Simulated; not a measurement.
# BNH3 (doublet): one geometry, many settings at distance B1–N2 = 1.253 Å

What do other methods and options give for BNH3 (doublet) at this geometry, and how long do they take?

Program: an electronic-structure code, Gaussian basis. Level of theory: the settings change from run to run. These are calculated values, not measurements.

23 further runs of the same task are left out: 2 for a mislabelled method, 11 that didn't finish, 10 set aside as unsound or not needed.

### Step 1. The geometry

The geometry derives from a PBE0/def2-TZVP stationary point (not a proven minimum). One bond is set to the value named and the two fragments are kept rigid.

5 atoms, charge 0, spin multiplicity 2.

Atoms are counted from 1 here; the program's logs count them from 0.

Bond lengths: B1–N2 1.253 Å, B1–H3 1.195 Å, N2–H4 1.011 Å, N2–H5 1.007 Å. Angles: N2–B1–H3 125.1°, B1–N2–H4 123.7°, B1–N2–H5 123.2°, H4–N2–H5 113.1°.

As a file:

```
B     0.0000   -0.1673    0.7181
N     0.0000    0.0582   -0.5145
H     0.0000    0.6704    1.5708
H     0.0000    0.9865   -0.9147
H     0.0000   -0.6712   -1.2084
```

### Step 2. CCSD(T) on ROHF/6-31G

Input file in.yaml:

```yaml
crystal:
  periodic: [false, false, false]
  atoms:
    - {symbol: B, position_ang: [0.000000, -0.167255, 0.718068]}
    - {symbol: N, position_ang: [0.000000, 0.058167, -0.514488]}
    - {symbol: H, position_ang: [0.000000, 0.670367, 1.570787]}
    - {symbol: H, position_ang: [0.000000, 0.986486, -0.914700]}
    - {symbol: H, position_ang: [0.000000, -0.671223, -1.208446]}
basis:
  gaussian: {orbitals: 6-31G}
magnetization: {spin_polarized: false, initial_magnetization: 1}
correlation: {method: ccsd_t, electrons: outside_noble_gas}
```

Launch:

```sh
$ dft run in.yaml --threads 1 --pin off --events-out ev --progress --plain --max-ram 2393MiB
```

Standard output:

```text
Functional definition: HF
  name "HF"
  cite "Fock, Z. Phys. 61, 126 (1930) doi:10.1007/BF01340294"
  parent pbe
  exchange = exact_x
  correlation = 0
354 factors; integrals over basis functions are off by at most 2.6e-4 eV
mean field evaluation 1: about -2196.9503 eV, gradient 2.4e1 eV
mean field evaluation 2: about -2196.9511 eV, gradient 2.4e1 eV
mean field evaluation 4: about -2198.6944 eV, gradient 2.1e0 eV
mean field evaluation 8: about -2198.7141 eV, gradient 4.3e-4 eV
mean field evaluation 16: about -2198.7137 eV, gradient 2.7e-1 eV
mean field -2198.71407208 eV, -80.8012518070 hartree, gradient 1.3e-6 eV, S^2 0.750000; 0 other end points of the search recorded, 0 dependent functions left out
2 core orbitals not correlated: weight in the atoms' cores, before any rotation towards them, 1.000 or more for the frozen orbitals, at most 0.000 for the correlated occupied ones
reference -2198.71407208 eV, -80.8012518070 hartree; 6, 5 occupied and 16, 17 virtual orbitals, 354 factors
second order -4.00739381 eV of doubles, -0.01261124 eV of singles
cycle   1  -4.31811252 eV  change   -3.0e-1 eV  update   5.8e-2
cycle   2  -4.51397361 eV  change   -2.0e-1 eV  update   2.3e-2
cycle   3  -4.55313481 eV  change   -3.9e-2 eV  update   9.5e-3
cycle   4  -4.55049573 eV  change    2.6e-3 eV  update   3.4e-3
cycle   5  -4.55061629 eV  change   -1.2e-4 eV  update   1.2e-3
cycle   6  -4.55067415 eV  change   -5.8e-5 eV  update   4.3e-4
cycle   7  -4.55079031 eV  change   -1.2e-4 eV  update   1.6e-4
cycle   8  -4.55084506 eV  change   -5.5e-5 eV  update   5.1e-5
cycle   9  -4.55084567 eV  change   -6.1e-7 eV  update   2.0e-5
cycle  10  -4.55084789 eV  change   -2.2e-6 eV  update   6.1e-6
perturbative correction -0.08850643 eV, -0.0032525512 hartree
Total energy: -2203.35342640 eV, -80.9717449334 hartree
```

It took 0.6 s on 1 thread of Intel Xeon Platinum 8259CL at 2.50GHz, shared host.

From the report: correlation -4.6394 eV; T1 0.018; largest double amplitude 0.06.

### Step 3. CCSDT(Q)/B on ROHF/6-31G

in.yaml: that of step 2 with these lines changed.

```diff
@@ -11,2 +11,2 @@
 magnetization: {spin_polarized: false, initial_magnetization: 1}
-correlation: {method: ccsd_t, electrons: outside_noble_gas}
+correlation: {method: ccsdt_q_b, electrons: valence}
```

Launched as before.

Standard output:

```text
Functional definition: HF
  name "HF"
  cite "Fock, Z. Phys. 61, 126 (1930) doi:10.1007/BF01340294"
  parent pbe
  exchange = exact_x
  correlation = 0
570 factors; integrals over basis functions are off by at most 1.5e-7 eV
mean field evaluation 1: about -2196.9503 eV, gradient 2.4e1 eV
mean field evaluation 2: about -2196.9512 eV, gradient 2.4e1 eV
mean field evaluation 4: about -2198.6945 eV, gradient 2.1e0 eV
mean field evaluation 8: about -2198.7141 eV, gradient 4.3e-4 eV
mean field evaluation 16: about -2198.7137 eV, gradient 2.7e-1 eV
mean field -2198.71412984 eV, -80.8012539296 hartree, gradient 1.3e-6 eV, S^2 0.750000; 0 other end points of the search recorded, 0 dependent functions left out
2 core orbitals not correlated: weight in the atoms' cores, before any rotation towards them, 1.000 or more for the frozen orbitals, at most 0.000 for the correlated occupied ones
reference -2198.71412984 eV, -80.8012539296 hartree; 6, 5 occupied and 16, 17 virtual orbitals, 570 factors
second order -4.00744247 eV of doubles, -0.01261125 eV of singles
cycle   1  -4.31813371 eV  change   -3.0e-1 eV  update   6.3e-2
cycle   2  -4.56448059 eV  change   -2.5e-1 eV  update   2.6e-2
cycle   3  -4.65430071 eV  change   -9.0e-2 eV  update   1.5e-2
cycle   4  -4.64829082 eV  change    6.0e-3 eV  update   5.1e-3
cycle   5  -4.64922239 eV  change   -9.3e-4 eV  update   2.3e-3
cycle   6  -4.65050567 eV  change   -1.3e-3 eV  update   1.1e-3
cycle   7  -4.65033663 eV  change    1.7e-4 eV  update   4.8e-4
cycle   8  -4.65061351 eV  change   -2.8e-4 eV  update   2.2e-4
cycle   9  -4.65066976 eV  change   -5.6e-5 eV  update   7.1e-5
cycle  10  -4.65063458 eV  change    3.5e-5 eV  update   3.1e-5
cycle  11  -4.65065784 eV  change   -2.3e-5 eV  update   1.4e-5
cycle  12  -4.65065711 eV  change    7.3e-7 eV  update   5.7e-6
cycle  13  -4.65066304 eV  change   -5.9e-6 eV  update   2.5e-6
cycle  14  -4.65066192 eV  change    1.1e-6 eV  update   1.0e-6
cycle  15  -4.65066098 eV  change    9.3e-7 eV  update   3.7e-7
perturbative correction -0.00798546 eV, -0.0002934601 hartree
Total energy: -2203.37277628 eV, -80.9724560286 hartree
```

Run time: 5.5 s. Hardware: 1 thread of Intel Xeon Platinum 8259CL at 2.50GHz, shared host.

From the report: correlation -4.6586 eV; T1 0.017; largest double amplitude 0.07.

### Step 4. CISD/cc-pVDZ

in.yaml: that of step 3 with these lines changed.

```diff
@@ -9,4 +9,6 @@
 basis:
-  gaussian: {orbitals: 6-31G}
+  gaussian: {orbitals: cc-pVDZ}
 magnetization: {spin_polarized: false, initial_magnetization: 1}
-correlation: {method: ccsdt_q_b, electrons: valence}
+correlation: {active_space: {ras: {orbitals: [5, 1, 35], electrons: 11, max_holes: 2, max_particles: 2}, fixed_orbitals: true}}
+accuracy: high
+output: {forces: true}
```

Same command.

Standard output:

```text
Functional definition: HF
  name "HF"
  cite "Fock, Z. Phys. 61, 126 (1930) doi:10.1007/BF01340294"
  parent pbe
  exchange = exact_x
  correlation = 0
960 factors; integrals over basis functions are off by at most 2.7e-9 eV
mean field evaluation 1: about -2197.7290 eV, gradient 2.7e1 eV
mean field evaluation 2: about -2197.7291 eV, gradient 2.7e1 eV
mean field evaluation 4: about -2199.7561 eV, gradient 2.4e0 eV
mean field evaluation 8: about -2199.7885 eV, gradient 1.3e-4 eV
mean field -2199.78852997 eV, -80.8407374063 hartree, gradient 6.7e-8 eV, S^2 0.750000; 0 other end points of the search recorded, 0 dependent functions left out
reference -2199.78852997 eV, -80.8407374063 hartree; 8, 7 occupied and 35, 36 virtual orbitals, 960 factors
state -2206.46347791 eV, -81.0860372186 hartree
the calculation of the forces begins
Total energy: -2206.46347791 eV, -81.0860372186 hartree
Atom 0 at     0.000000    -0.167255     0.718068 Å, force    -0.000000    -1.636402     8.400473 eV/Å
Atom 1 at     0.000000     0.058167    -0.514488 Å, force     0.000000     1.370498    -8.129000 eV/Å
Atom 2 at     0.000000     0.670367     1.570787 Å, force     0.000000     0.159726     0.268941 eV/Å
Atom 3 at     0.000000     0.986486    -0.914700 Å, force    -0.000000     0.200103    -0.219553 eV/Å
Atom 4 at     0.000000    -0.671223    -1.208446 Å, force     0.000000    -0.093925    -0.320861 eV/Å
Dipole moment:    -0.000000     0.165901    -0.548295 e Å
```

Wall time 5.5 s (1 thread of Intel Xeon Platinum 8259CL at 2.50GHz, shared host).

From the report: 42,765 determinants.

### Step 5. BCCD(T) on ROHF/def2-mTZVP

in.yaml: that of step 4 with these lines changed.

```diff
@@ -9,6 +9,6 @@
 basis:
-  gaussian: {orbitals: cc-pVDZ}
+  gaussian: {orbitals: def2-mTZVP}
 magnetization: {spin_polarized: false, initial_magnetization: 1}
-correlation: {active_space: {ras: {orbitals: [5, 1, 35], electrons: 11, max_holes: 2, max_particles: 2}, fixed_orbitals: true}}
-accuracy: high
+correlation: {method: bccd_t, electrons: outside_noble_gas, diis_vectors: 2}
+scf: {lower_state_search: off}
 output: {forces: true}
```

Same command.

Standard output:

```text
Functional definition: HF
  name "HF"
  cite "Fock, Z. Phys. 61, 126 (1930) doi:10.1007/BF01340294"
  parent pbe
  exchange = exact_x
  correlation = 0
these checks for a lower state are left out or cut short: starts, cluster_reference, orbital_swaps, neighbouring_geometries, increment
439 factors; integrals over basis functions are off by at most 1.1e-3 eV
mean field evaluation 1: about -2197.6979 eV, gradient 3.2e1 eV
mean field evaluation 2: about -2197.6999 eV, gradient 3.2e1 eV
mean field evaluation 4: about -2200.2214 eV, gradient 2.6e0 eV
mean field evaluation 8: about -2200.2555 eV, gradient 1.2e-1 eV
mean field -2200.25560159 eV, -80.8579019716 hartree, gradient 3.3e-6 eV, S^2 0.750000; 0 other end points of the search recorded, 0 dependent functions left out
2 core orbitals not correlated: weight in the atoms' cores, before any rotation towards them, 1.000 or more for the frozen orbitals, at most 0.000 for the correlated occupied ones
reference -2200.25560159 eV, -80.8579019716 hartree; 6, 5 occupied and 39, 40 virtual orbitals, 439 factors
second order -6.35069366 eV of doubles, -0.02047971 eV of singles
cycle   1  -6.70069552 eV  change   -3.3e-1 eV  update   5.7e-2
cycle   2  -6.89087853 eV  change   -1.9e-1 eV  update   2.0e-2
cycle   3  -6.92332427 eV  change   -3.2e-2 eV  update   9.8e-3
cycle   4  -6.92230844 eV  change    1.0e-3 eV  update   3.7e-3
cycle   5  -6.92001850 eV  change    2.3e-3 eV  update   1.9e-3
cycle   6  -6.91851754 eV  change    1.5e-3 eV  update   7.2e-4
cycle   7  -6.91772439 eV  change    7.9e-4 eV  update   3.5e-4
cycle   8  -6.91742208 eV  change    3.0e-4 eV  update   1.7e-4
cycle   9  -6.91741644 eV  change    5.6e-6 eV  update   7.8e-5
cycle  10  -6.91738889 eV  change    2.8e-5 eV  update   4.5e-5
cycle  11  -6.91739473 eV  change   -5.8e-6 eV  update   1.9e-5
cycle  12  -6.91739397 eV  change    7.6e-7 eV  update   1.2e-5
cycle  13  -6.91739548 eV  change   -1.5e-6 eV  update   6.5e-6
cycle  14  -6.91739545 eV  change    2.6e-8 eV  update   3.2e-6
cycle  15  -6.91739612 eV  change   -6.7e-7 eV  update   1.7e-6
perturbative correction -0.20957370 eV, -0.0077016915 hartree
the calculation of the forces begins
Total energy: -2207.38257142 eV, -81.1198132819 hartree
Atom 0 at     0.000000    -0.167255     0.718068 Å, force    -0.000000    -1.362851     8.346763 eV/Å
Atom 1 at     0.000000     0.058167    -0.514488 Å, force    -0.000000     1.239216    -7.570868 eV/Å
Atom 2 at     0.000000     0.670367     1.570787 Å, force    -0.000000    -0.074902     0.031659 eV/Å
Atom 3 at     0.000000     0.986486    -0.914700 Å, force     0.000000     0.336745    -0.362972 eV/Å
Atom 4 at     0.000000    -0.671223    -1.208446 Å, force     0.000000    -0.138207    -0.444582 eV/Å
Dipole moment:    -0.000000     0.191190    -0.529726 e Å
Checks for a lower state left out: starts, cluster_reference, orbital_swaps, neighbouring_geometries, increment
```

Wall time 6.5 s (1 thread of Intel Xeon Platinum 8259CL at 2.50GHz, shared host).

From the report: correlation -7.1270 eV; largest double amplitude 0.04.

### Step 6. BCCD(T) on UHF/cc-pVDZ

in.yaml: that of step 5 with these lines changed.

```diff
@@ -9,5 +9,6 @@
 basis:
-  gaussian: {orbitals: def2-mTZVP}
-magnetization: {spin_polarized: false, initial_magnetization: 1}
-correlation: {method: bccd_t, electrons: outside_noble_gas, diis_vectors: 2}
+  gaussian: {orbitals: cc-pVDZ}
+magnetization: {spin_polarized: true, initial_magnetization: 1}
+correlation: {method: bccd_t, electrons: outside_noble_gas}
+accuracy: high
 scf: {lower_state_search: off}
```

The command is unchanged.

Standard output:

```text
Functional definition: HF
  name "HF"
  cite "Fock, Z. Phys. 61, 126 (1930) doi:10.1007/BF01340294"
  parent pbe
  exchange = exact_x
  correlation = 0
these checks for a lower state are left out or cut short: starts, cluster_reference, orbital_swaps, neighbouring_geometries, increment
960 factors; integrals over basis functions are off by at most 2.7e-9 eV
mean field evaluation 1: about -2197.6989 eV, gradient 2.0e1 eV
mean field evaluation 2: about -2197.6991 eV, gradient 2.0e1 eV
mean field evaluation 4: about -2199.7541 eV, gradient 2.3e0 eV
mean field evaluation 8: about -2199.8291 eV, gradient 6.2e-2 eV
mean field evaluation 16: about -2199.8291 eV, gradient 1.8e-8 eV
mean field -2199.82913552 eV, -80.8422296327 hartree, gradient 1.8e-8 eV, S^2 0.756309; 0 other end points of the search recorded, 0 dependent functions left out
2 core orbitals not correlated: weight in the atoms' cores, before any rotation towards them, 1.000 or more for the frozen orbitals, at most 0.000 for the correlated occupied ones
reference -2199.82913552 eV, -80.8422296327 hartree; 6, 5 occupied and 35, 36 virtual orbitals, 960 factors
second order -6.44615265 eV of doubles, -0.00000000 eV of singles
cycle   1  -6.87311810 eV  change   -4.3e-1 eV  update   5.6e-2
cycle   2  -7.05810961 eV  change   -1.8e-1 eV  update   1.9e-2
cycle   3  -7.08956181 eV  change   -3.1e-2 eV  update   9.2e-3
cycle   4  -7.08532946 eV  change    4.2e-3 eV  update   3.6e-3
cycle   5  -7.08461839 eV  change    7.1e-4 eV  update   1.6e-3
cycle   6  -7.08457329 eV  change    4.5e-5 eV  update   6.5e-4
cycle   7  -7.08462233 eV  change   -4.9e-5 eV  update   2.1e-4
cycle   8  -7.08467003 eV  change   -4.8e-5 eV  update   7.1e-5
cycle   9  -7.08468832 eV  change   -1.8e-5 eV  update   2.3e-5
cycle  10  -7.08469189 eV  change   -3.6e-6 eV  update   8.5e-6
cycle  11  -7.08469371 eV  change   -1.8e-6 eV  update   3.3e-6
cycle  12  -7.08469194 eV  change    1.8e-6 eV  update   1.2e-6
cycle  13  -7.08469148 eV  change    4.6e-7 eV  update   3.7e-7
cycle  14  -7.08469120 eV  change    2.8e-7 eV  update   1.3e-7
cycle  15  -7.08469116 eV  change    3.8e-8 eV  update   5.0e-8
cycle  16  -7.08469115 eV  change    1.4e-8 eV  update   2.6e-8
cycle  17  -7.08469117 eV  change   -2.1e-8 eV  update   1.7e-8
cycle  18  -7.08469080 eV  change    3.7e-7 eV  update   9.1e-8
cycle  19  -7.08469083 eV  change   -3.2e-8 eV  update   2.8e-8
cycle  20  -7.08469081 eV  change    1.7e-8 eV  update   8.8e-9
cycle  21  -7.08469081 eV  change    4.5e-9 eV  update   3.0e-9
cycle  22  -7.08469081 eV  change   2.0e-10 eV  update  9.8e-10
perturbative correction -0.18331631 eV, -0.0067367502 hartree
the calculation of the forces begins
Total energy: -2207.09714264 eV, -81.1093239679 hartree
Atom 0 at     0.000000    -0.167255     0.718068 Å, force     0.000000    -1.747716     8.532371 eV/Å
Atom 1 at     0.000000     0.058167    -0.514488 Å, force     0.000000     1.320709    -8.028477 eV/Å
Atom 2 at     0.000000     0.670367     1.570787 Å, force    -0.000000     0.233780     0.351911 eV/Å
Atom 3 at     0.000000     0.986486    -0.914700 Å, force    -0.000000     0.462281    -0.350624 eV/Å
Atom 4 at     0.000000    -0.671223    -1.208446 Å, force     0.000000    -0.269054    -0.505181 eV/Å
Dipole moment:    -0.000000     0.169469    -0.559175 e Å
Checks for a lower state left out: starts, cluster_reference, orbital_swaps, neighbouring_geometries, increment
```

Run time: 12 s. Hardware: 1 thread of Intel Xeon Platinum 8259CL at 2.50GHz, shared host; peak memory 0.35 GiB.

From the report: ⟨S²⟩ of the determinant 0.756 (pure doublet: 0.75); correlation -7.2680 eV; largest double amplitude 0.05.

### Step 7. All runs side by side

Where basis and cores are those of an earlier UCCSDT(Q)/cc-pVDZ run (-2207.1252 eV), and the state is the same kind, the miss against it is given.

| level | correlated | functions | energy (eV) | from UCCSDT(Q) (meV) | time |
| --- | --- | --- | --- | --- | --- |
| CCSD(T) on ROHF/6-31G | outside noble gas | 24 | -2203.3534 |  | 0.6 s |
| CCSDT(Q)/B on ROHF/6-31G | valence | 24 | -2203.3728 |  | 5.5 s |
| CISD/cc-pVDZ | outside noble gas | 43 | -2206.4635 | 661.7 | 5.5 s |
| BCCD(T) on ROHF/def2-mTZVP | outside noble gas | 47 | -2207.3826 |  | 6.5 s |
| BCCD(T) on UHF/cc-pVDZ | outside noble gas | 43 | -2207.0971 | 28.0 | 12 s |

### Step 8. Summary of results

| quantity | value |
| --- | --- |
| runs | 5 |
| quickest | CCSD(T) on ROHF/6-31G, 0.6 s |
| slowest | BCCD(T) on UHF/cc-pVDZ, 12 s |

Total energies in different bases, with other cores or another treatment of relativity can't be set against each other. BCCD(T) on UHF/cc-pVDZ took 19 times as long as CCSD(T) on ROHF/6-31G; the jobs differ in more than the method. Among the correlated runs with a miss given, it spans +28 to +662 meV.
